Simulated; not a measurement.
# SiH3O+ (triplet): inputs that go wrong

2 inputs are run for SiH3O+ (triplet) as typed; the log has to tell whether the result can be used and what must change.

Program: an electronic-structure code, Gaussian basis. Level of theory: the settings change from run to run. These are calculated values, not measurements.

26 further runs of the same task are left out: 1 for a known fault of the program, 8 that didn't finish, 17 set aside as unsound or not needed.

### 1 The system

The geometry is a PBE0/def2-TZVP stationary point (not a proven minimum) of the parent state, kept for this charge and spin.

5 atoms, charge 1, spin multiplicity 3.

Atoms are counted from 1 here; the program's logs count them from 0.

Bond lengths: Si1–O2 1.652 Å, Si1–H3 1.497 Å, Si1–H4 1.487 Å, O2–H5 0.958 Å. Angles: O2–Si1–H3 111.3°, O2–Si1–H4 105.6°, H3–Si1–H4 110.5°, Si1–O2–H5 117.3°.

Coordinates:

```xyz
5
charge 1, multiplicity 3
Si   -0.08662   -0.03228    0.57914
O     0.08849    0.09965   -1.05863
H     0.64249   -1.22809    1.10838
H     0.48598    1.21859    1.14490
H    -0.11940   -0.67293   -1.58643
```

### 2 Attempt 1

The input, in.yaml:

```yaml
crystal:
  periodic: [false, false, false]
  atoms:
    - {symbol: Si, position_ang: [-0.086624, -0.032276, 0.579137]}
    - {symbol: O, position_ang: [0.088491, 0.099651, -1.058633]}
    - {symbol: H, position_ang: [0.642493, -1.228094, 1.108382]}
    - {symbol: H, position_ang: [0.485976, 1.218586, 1.144898]}
    - {symbol: H, position_ang: [-0.119403, -0.672933, -1.586426]}
basis:
  gaussian: {orbitals: cc-pVDZ}
total_charge: 1
magnetization: {spin_polarized: false, initial_magnetization: 2}
correlation: {method: sc_nevpt2, electrons: outside_noble_gas}
accuracy: high
output: {forces: true}
```

Launch:

```bash
$ dft run in.yaml --threads 1 --pin off --events-out ev --progress --plain --max-ram 2393MiB
```

Output:

```text
Error: this correlation method needs an active space: name one as the reference
```

Wall time 0.03 s (1 thread of Arm Neoverse V1, shared host).

Diagnosis: The run was refused. This method needs an active space and has none. Cure: add an active_space block.

### 3 Attempt 2

The input, in.yaml:

```yaml
crystal:
  periodic: [false, false, false]
  atoms:
    - {symbol: Si, position_ang: [-0.086624, -0.032276, 0.579137]}
    - {symbol: O, position_ang: [0.088491, 0.099651, -1.058633]}
    - {symbol: H, position_ang: [0.642493, -1.228094, 1.108382]}
    - {symbol: H, position_ang: [0.485976, 1.218586, 1.144898]}
    - {symbol: H, position_ang: [-0.119403, -0.672933, -1.586426]}
basis:
  gaussian: {orbitals: cc-pVDZ}
total_charge: 1
magnetization: {spin_polarized: false, initial_magnetization: 2}
correlation: {method: sc_nevpt2, electrons: all, active_space: {window: {electrons: 4, orbitals: 4}, states: [{multiplicity: 3, irrep: 12, weights: [1]}]}}
```

Launched as before.

Output:

```text
Functional definition: HF
  name "HF"
  cite "Fock, Z. Phys. 61, 126 (1930) doi:10.1007/BF01340294"
  parent pbe
  exchange = exact_x
  correlation = 0
860 factors; integrals over basis functions are off by at most 1.8e-7 eV
mean field evaluation 1: about -9926.6666 eV, gradient 6.1e1 eV
mean field evaluation 2: about -9926.6701 eV, gradient 6.1e1 eV
mean field evaluation 4: about -9933.5012 eV, gradient 2.2e1 eV
mean field evaluation 8: about -9934.8073 eV, gradient 6.2e-1 eV
mean field evaluation 16: about -9934.8801 eV, gradient 2.8e-3 eV
mean field evaluation 32: about -9935.6253 eV, gradient 1.0e-1 eV
mean field evaluation 64: about -9929.6993 eV, gradient 7.2e0 eV
mean field -9935.62539956 eV, -365.1274988251 hartree, gradient 2.0e-6 eV, S^2 2.000000; 8 other end points of the search recorded, 0 dependent functions left out
reference -9935.62539956 eV, -365.1274988251 hartree; 13, 11 occupied and 34, 36 virtual orbitals, 860 factors
Error: the irrep 12 is not accepted for these orbitals, which take A, or 1 to 1
```

Run time: 1.8 s. Hardware: 1 thread of Arm Neoverse V1, shared host.

**Diagnosis.** The run stopped with an error. The symmetry label isn't in the molecule's group. Cure: name an irrep that the log lists.

### 4 How the runs ended

```tsv
attempt	level	ended	cause	time
1	'sc_nevpt2'/cc-pVDZ	refused	this method needs an active space and has none	0.03 s
2	NEVPT2(4,4)/cc-pVDZ	stopped by an error	the symmetry label isn't in the molecule's group	1.8 s
```

1 refused, 1 stopped by an error.
